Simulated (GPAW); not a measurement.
# One shape, several levels: HCO (SMILES [CH]=O)

We compute a comparison of 3 runs (UPBE/real-space grid, UHCTH407/dzp, UPBE/dzp) of HCO. The job is set up through an ASE script.

Program for the calculation: GPAW 26.7.0.

**Experimental background.**

Q: In what form was the radical studied?
A: These values are for HCO and DCO made by irradiation and held in molecular ices, so the surroundings can shift each band from its free-molecule position.

Q: Where is the C–O stretch of HCO?
A: Infrared spectra place it at $1859\ \mathrm{cm^{-1}}$ in UV-irradiated CO:H$_2$ ice at 8 K [1], $1853\ \mathrm{cm^{-1}}$ in electron-irradiated CO–ethanol ice at 5 K [3] and $1848\ \mathrm{cm^{-1}}$ in X-ray-irradiated H$_2$O:CO:NH$_3$ ice at 15 K [2]. The different ices may account for the spread of $11\ \mathrm{cm^{-1}}$.

Q: What are the other fundamentals of HCO?
A: In the CO:H$_2$ ice the bend lies at $1090\ \mathrm{cm^{-1}}$ and the C–H stretch at $2488\ \mathrm{cm^{-1}}$ [1]. The latter is some $50\ \mathrm{cm^{-1}}$ above the gas-phase fundamental. The C–H bond is weak and very anharmonic, so a harmonic calculation should overshoot this stretch by roughly a tenth.

Q: What changes on deuteration?
A: In CO:D$_2$ ice at 8 K, DCO has its bend at $852\ \mathrm{cm^{-1}}$, C–O stretch at $1798\ \mathrm{cm^{-1}}$ and C–D stretch at $1938\ \mathrm{cm^{-1}}$ [1]. In CO–ethanol-d$_6$ ice at 5 K the C–O stretch is at $1796\ \mathrm{cm^{-1}}$ [3].

Q: What is known of the visible absorption?
A: A band at $639.2\ \mathrm{nm}$, seen in VUV-irradiated pyrene–CO ice at 10 K, belongs to a bending progression of the $^2A'' \leftarrow X\,^2A'$ transition, assigned from earlier band positions [4]. Its upper level holds eight bending quanta, so the band origin lies at lower energy.

Sources

[1] "H2 chemistry in interstellar ices: the case of CO ice hydrogenation in UV irradiated CO:H2 ice mixtures" (2018, arXiv:1809.10507)
[2] "Photo-desorption of H2O:CO:NH3 circumstellar ice analogs: Gas-phase enrichment" (2018, arXiv:1810.03302)
[3] "Interstellar formation of lactaldehyde, a key intermediate in the methylglyoxal pathway" (2024, doi:10.1038/s41467-024-54562-x)
[4] "Photochemistry of the PAH pyrene in water ice: the case for ion-mediated solid-state astrochemistry" (2009, arXiv:0911.1750)

The runs below aren't set against these values.

## (1) Starting point

HCO has 3 atoms, charge 0, and is taken as a doublet. SMILES: `[CH]=O`. The shape is that of a GFN2-xTB optimisation.

Bond lengths: C1–O2 1.180 Å, C1–H3 1.098 Å. Angles: O2–C1–H3 127.2°.

## (2) The charge distribution at UPBE/real-space grid (scalar-relativistic datasets) (run 1)

File calc.py:

```python
import numpy as np
from ase import Atoms
from ase.units import Debye
from gpaw import GPAW

mol = Atoms(["C", "O", "H"],
    positions=[[  0.059860,  -0.323840,  -0.078670],
               [  0.850860,   0.300240,   0.535580],
               [ -0.910720,   0.023600,  -0.456910]])
mol.center(vacuum=4.5)
mol.set_initial_magnetic_moments([0.5, 0.5, 0.0])

calc = GPAW(mode="fd",
            maxiter=150,
            occupations={"name": "fermi-dirac", "width": 0.0, "fixmagmom": True},
            symmetry="off",
            h=0.18,
            xc="PBE",
            txt="-")
mol.calc = calc

energy = mol.get_potential_energy()
print(f"Energy = {energy:.5f} eV")
forces = mol.get_forces()
print("Forces (eV/Ang)")
for symbol, f in zip(mol.symbols, forces):
    print(f'{symbol:2} {f[0]:9.4f} {f[1]:9.4f} {f[2]:9.4f}')
dipole = mol.get_dipole_moment() / Debye
print(f"Dipole: {np.linalg.norm(dipole):.3f} D")
print("Moments:", mol.get_magnetic_moments().round(3))
```

Started as:

```console
$ python calc.py
```

Log:

```text
[...]
Number of symmetries: 1
[...]
  Number of IBZ points: 1
[...]
Spin-components: 2 (collinear spins)
Bands:           9
[...]
  Valence electrons: 11.0
[...]
  Grid points: [60 52 56]
  Charge: 0.0  # |e|
[...]
    cutoffs:
[...]
occupation numbers:
  Fixed magnetic moment: 1.000
[...]
xc functional:
  name: PBE with 2 nearest neighbor stencil
[...]
|iter     |     time |      energy | eigst |  dens |  magmom |
[...]
|iter:   1| 00:00:09 |  -18.144384 | +1.26 |       |  +0.9988|
[...]
|iter:  15| 00:01:25 |  -17.446986c| -7.77c| -5.75c|  +1.0000|
Converged in 15 steps
[...]
Energy contributions relative to reference atoms: (reference = -3080.970579)
Energy contributions:
  Kinetic:          20.612374
  Coulomb:         -23.242783
  Zero:              0.581199
  External:          0.000000
  Xc:              -15.397775
  Entropy:           0.000000
  Spinorbit:         0.000000
  ----------------------------
  Free energy:     -17.446986
  Extrapolated:    -17.446986
dipole moment: (-0.296445, 0.023598, -0.143354)  # |e|*Ang
Total magnetic moment: (0.000000, 0.000000, 1.000000)
Local magnetic moments
|        x |        y |        z |
|----------|----------|----------|
| 0.000000 | 0.000000 | 0.188407 |  # C    0
| 0.000000 | 0.000000 | 0.172635 |  # O    1
| 0.000000 | 0.000000 | 0.057071 |  # H    2
Fermi levels: -2.940, -3.987
Eigenvalues  # (at kpt = [0.000, 0.000, 0.000])
| band index |      eig [eV] | occ [0-1] |      eig [eV] | occ [0-1] |
|------------|---------------|-----------|---------------|-----------|
[...]
Gap: 0.376 eV
Transition (v -> c):
[...]
Forces (eV/Ang)
C     0.6473   -0.7363    0.0870
O     0.1321    0.2905    0.1621
H    -0.7752    0.4412   -0.2502
Dipole: 1.586 D
Moments: [0.188 0.173 0.057]
```

It took 88 s on 1 thread of AMD EPYC (Zen 3), shared host; peak memory 0.58 GiB.

## (3) The charge distribution at UHCTH407/dzp (scalar-relativistic datasets) (run 2)

File molecule.xyz:

```xyz
3

C      0.059860    -0.323840    -0.078670
O      0.850860     0.300240     0.535580
H     -0.910720     0.023600    -0.456910
```

File sp.py:

```python
import numpy as np
from ase.io import read
from ase.units import Debye
from gpaw import GPAW, setup_paths
from gpaw.atom.configurations import parameters
from gpaw.atom.generator import Generator

atoms = read('molecule.xyz')
atoms.set_cell([12.0, 12.0, 12.0])
atoms.center()
atoms.set_initial_magnetic_moments([1.0, 0.0, 0.0])

for symbol in ['C', 'H', 'O']:
    Generator(symbol, xcname='HCTH407', scalarrel=True, nofiles=True, txt=None).run(**parameters[symbol])
setup_paths.insert(0, '.')

calculator = GPAW(mode='lcao',
                  basis='dzp',
                  h=0.22,
                  xc='HCTH407',
                  occupations={'name': 'fermi-dirac', 'width': 0.0, 'fixmagmom': True},
                  maxiter=100,
                  symmetry='off',
                  txt='-')
atoms.calc = calculator

energy = atoms.get_potential_energy()
print(f'Energy: {energy:.5f} eV')
forces = atoms.get_forces()
print('Forces (eV/Ang)')
for symbol, f in zip(atoms.symbols, forces):
    print(f'{symbol:2} {f[0]:9.4f} {f[1]:9.4f} {f[2]:9.4f}')
dipole = atoms.get_dipole_moment() / Debye
print(f'Dipole = {np.linalg.norm(dipole):.3f} D')
print('Moments:', atoms.get_magnetic_moments().round(3))
```

Started as:

```console
$ python sp.py
```

Log:

```text
[...]
Number of symmetries: 1
[...]
  Number of IBZ points: 1
[...]
basis functions: 31
Spin-components: 2 (collinear spins)
Bands:           9
[...]
  Valence electrons: 11.0
[...]
  Grid points: [56 56 56]
  Charge: 0.0  # |e|
[...]
    cutoffs:
[...]
occupation numbers:
  Fixed magnetic moment: 1.000
[...]
xc functional:
  name: HCTH407 with 2 nearest neighbor stencil
[...]
|iter     |     time |      energy | eigst |  dens |  magmom |
[...]
|iter:   1| 00:00:19 |  -15.874655 |      c|       |  +0.9978|
[...]
|iter:  11| 00:01:04 |  -15.726806c|      c| -4.54c|  +1.0000|
Converged in 11 steps
[...]
Energy contributions relative to reference atoms: (reference = -3083.722809)
Energy contributions:
  Kinetic:          16.982532
  Coulomb:         -17.571932
  Zero:              0.660160
  External:          0.000000
  Xc:              -15.797566
  Entropy:           0.000000
  Spinorbit:         0.000000
  ----------------------------
  Free energy:     -15.726806
  Extrapolated:    -15.726806
dipole moment: (-0.254828, 0.007313, -0.127743)  # |e|*Ang
Total magnetic moment: (0.000000, 0.000000, 0.999982)
Local magnetic moments
|        x |        y |        z |
|----------|----------|----------|
| 0.000000 | 0.000000 | 0.218210 |  # C    0
| 0.000000 | 0.000000 | 0.179782 |  # O    1
| 0.000000 | 0.000000 | 0.053089 |  # H    2
Fermi levels: -2.584, -3.656
Eigenvalues  # (at kpt = [0.000, 0.000, 0.000])
| band index |      eig [eV] | occ [0-1] |      eig [eV] | occ [0-1] |
|------------|---------------|-----------|---------------|-----------|
[...]
Gap: 0.253 eV
Transition (v -> c):
[...]
Forces (eV/Ang)
C     0.2447   -1.6419   -0.4112
O     1.0462    1.1931    1.1244
H    -1.2118    0.6730   -0.3766
Dipole = 1.370 D
Moments: [0.218 0.18  0.053]
```

Run time: 68 s. Hardware: 1 thread of AMD EPYC (Zen 3), shared host; peak memory 0.65 GiB.

## (4) The charge distribution at UPBE/dzp (scalar-relativistic datasets) (run 3)

File gs.sdf:

```

     RDKit          3D

  3  2  0  0  0  0  0  0  0  0999 V2000
    0.0599   -0.3238   -0.0787 C   0  0  0  0  0  2  0  0  0  0  0  0
    0.8509    0.3002    0.5356 O   0  0  0  0  0  1  0  0  0  0  0  0
   -0.9107    0.0236   -0.4569 H   0  0  0  0  0  0  0  0  0  0  0  0
  2  1  1  0
  3  1  1  0
M  RAD  2   1   3   2   2
M  END
$$$$
```

File calc.py:

```python
import numpy as np
from ase.io import read
from ase.units import Debye
from gpaw import GPAW

# Geometry
atoms = read('gs.sdf')
atoms.center(vacuum=4.5)
atoms.set_initial_magnetic_moments([0.5, 0.5, 0.0])

# Ground state
calculator = GPAW(mode='lcao',
                  xc='PBE',
                  symmetry='off',
                  occupations={'name': 'fermi-dirac', 'width': 0.0, 'fixmagmom': True},
                  h=0.18,
                  basis='dzp',
                  maxiter=150,
                  txt='-')
atoms.calc = calculator

energy = atoms.get_potential_energy()
print(f'Energy = {energy:.5f} eV')
forces = atoms.get_forces()
print('Forces (eV/Ang)')
for symbol, f in zip(atoms.symbols, forces):
    print(f'{symbol:2} {f[0]:9.4f} {f[1]:9.4f} {f[2]:9.4f}')
dipole = atoms.get_dipole_moment() / Debye
print(f'Dipole                  {np.linalg.norm(dipole):.3f} D')
print('Moments:', atoms.get_magnetic_moments().round(3))
```

Started as:

```console
$ python calc.py > calc.log
```

Log:

```text
[...]
Number of symmetries: 1
[...]
  Number of IBZ points: 1
[...]
basis functions: 31
Spin-components: 2 (collinear spins)
Bands:           9
[...]
  Valence electrons: 11.0
[...]
  Grid points: [60 52 56]
  Charge: 0.0  # |e|
[...]
    cutoffs:
[...]
occupation numbers:
  Fixed magnetic moment: 1.000
[...]
xc functional:
  name: PBE with 2 nearest neighbor stencil
[...]
|iter     |     time |      energy | eigst |  dens |  magmom |
[...]
|iter:   1| 00:00:15 |  -15.996965 |      c|       |  +0.9982|
[...]
|iter:  10| 00:00:44 |  -15.955943c|      c| -4.11c|  +1.0000|
Converged in 10 steps
[...]
Energy contributions relative to reference atoms: (reference = -3080.970579)
Energy contributions:
  Kinetic:          16.119610
  Coulomb:         -16.727835
  Zero:              0.270415
  External:          0.000000
  Xc:              -15.618133
  Entropy:           0.000000
  Spinorbit:         0.000000
  ----------------------------
  Free energy:     -15.955943
  Extrapolated:    -15.955943
dipole moment: (-0.255840, 0.018760, -0.124300)  # |e|*Ang
Total magnetic moment: (0.000000, 0.000000, 1.000001)
Local magnetic moments
|        x |        y |        z |
|----------|----------|----------|
| 0.000000 | 0.000000 | 0.198786 |  # C    0
| 0.000000 | 0.000000 | 0.182836 |  # O    1
| 0.000000 | 0.000000 | 0.055622 |  # H    2
Fermi levels: -2.390, -3.445
Eigenvalues  # (at kpt = [0.000, 0.000, 0.000])
| band index |      eig [eV] | occ [0-1] |      eig [eV] | occ [0-1] |
|------------|---------------|-----------|---------------|-----------|
[...]
Gap: 0.320 eV
Transition (v -> c):
[...]
Forces (eV/Ang)
C     0.0259   -2.0112   -0.6639
O     1.3427    1.3599    1.1099
H    -1.3346    0.7074   -0.4443
Dipole                  1.369 D
Moments: [0.199 0.183 0.056]
```

Run time: 47 s. Hardware: 1 thread of AMD EPYC (Zen 3), shared host; peak memory 0.65 GiB.

## (5) All runs side by side

```csv
run,level,mode,grid spacing,energy (Eh),dipole moment (D),HOMO energy (eV),LUMO energy (eV),wall time
1,UPBE/real-space grid (scalar-relativistic datasets),fd,0.18,-113.864745,1.59,-4.84,-3.13,88 s
2,UHCTH407/dzp (scalar-relativistic datasets),lcao,0.22,-113.902672,1.37,-4.60,-2.71,68 s
3,UPBE/dzp (scalar-relativistic datasets),lcao,0.18,-113.809951,1.37,-4.34,-2.55,47 s
```

## (6) Results

```
                                                     quantity        value
run 3: energy as printed (from the program's reference atoms)  -15.9559 eV
                                         run 3: dipole moment       1.37 D
                    run 3: HOMO energy (highest over α and β)     -4.34 eV
                     run 3: LUMO energy (lowest over α and β)     -2.55 eV
                              run 3: largest force on an atom   2.210 eV/Å
```

The dipole moment (its size) runs from 1.37 D (UPBE/dzp) to 1.59 D (UPBE/real-space grid). Totals of different functionals can't be ranked against each other. All runs together took 3.4 min, the longest 88 s.
